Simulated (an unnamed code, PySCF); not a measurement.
# How well does each level of theory give the cohesive energy of rock-salt LiCl?

Reference value: 3.59 eV/atom (measured, static lattice: zero-point vibration energy added; as tabulated in Mejia-Rodriguez and Trickey (2018), arXiv:1807.09216).

Problem. Which of these levels comes closest to the reference by its central value, error bars left aside?
A) PBE0 (PySCF)
B) Hartree–Fock (PySCF)
C) r²SCAN (unnamed code)
D) MP2 (PySCF)

Solution. C, r²SCAN (unnamed code)

| level (code) | value (eV/atom) | cell (Å³/atom) | error (eV/atom) |
|---|---|---|---|
| r²SCAN (unnamed code) | 3.51 | 16.70 | -0.08 |
| PBE0 (PySCF) | 3.37 ± 0.04 | 16.68 | -0.22 |
| Hartree–Fock (PySCF) | 2.77 ± 0.05 | 18.03 | -0.82 |
| MP2 (PySCF) | 3.76 ± 0.1 | 15.75 | +0.17 |

Once the reference is moved by up to 0.03 eV/atom (a margin picked here for doubts on the reference and the settings) and values within 0.03 eV/atom count as equal, the nearest can be r²SCAN (-0.08 eV/atom) or MP2 (+0.17 eV/atom). Of all four levels, Hartree–Fock (-0.82 eV/atom) misses by most. Within 0.5 eV/atom: r²SCAN, PBE0, MP2.

A ± on a computed value is a rough bar: the spread of its extrapolation, a floor set from checks against published values, or a statistical error. Each level is taken at its own relaxed cell. The unnamed code's density-functional and Hartree–Fock values are scalar-relativistic unless marked +SOC, with PAW data made under PBE.

Differences are worked out from the printed values.
